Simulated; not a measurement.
SnTe (rock salt, Fm-3m), plane-wave PAW PBEsol, all energies at zero smearing, with the estimated change up to a 700 eV cutoff added, with one set of potentials and settings (totals compare only within such a set). Cell of 2 atoms (1 Te, 1 Sn): -12851.852 eV.

```csv
element,reference phase,E (eV/atom)
Te,"P3_121, 3 atoms in the cell",-6901.5142
Sn,"I4_1/amd, 2 atoms in the cell",-5949.7830
```

Formation energy per atom, worked out: (-12851.852 − 1×(-6901.5142) − 1×(-5949.7830))/2 = -0.277 eV/atom (-27 kJ per mol of atoms), at 0 K, without zero-point energy or fitted corrections.

Measured, for comparison: ΔH_f (eV/atom) -0.31 [room temperature; 298 K; as given in Amanda Wang, Ryan Kingsbury, Matthew McDermott et al., Scientific Reports (2021), doi:10.1038/s41598-021-94550-5] against -0.28. The calculation is for a static lattice.

Symmetry was held in the PBEsol relaxation. The references are the lowest solids computed at this level, not always the standard phases. Scalar-relativistic: spin–orbit coupling is off unless named, which matters more the heavier the elements.

Potentials: the later of the program's two PAW sets.
